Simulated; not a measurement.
According to the unnamed program at the LDA level (PAW), C in the graphite structure (P6_3/mmc) relaxes to a = 2.445 Å, c = 6.671 Å. C on 2b has 3 nearest neighbours from 1.41 Å (trigonal planar); C on 2c has 3 nearest neighbours from 1.41 Å (trigonal planar).

Electronic character: no gap, with almost no states at the Fermi level (zero-gap or semimetallic).

Measured, for comparison: c (Å) 6.670 [0 K or low temperature; as given in Kristian Berland, Øyvind Borck, Per Hyldgaard, Computer Physics Communications (2010), arXiv:1007.3305] against 6.671. The calculation is for a static lattice.

The LDA relaxation kept the symmetry of its start. A crystal of weakly bound layers computed without a dispersion correction: the cell and the soft elastic constants depend strongly on that.

Potentials: the later of the program's two PAW sets.
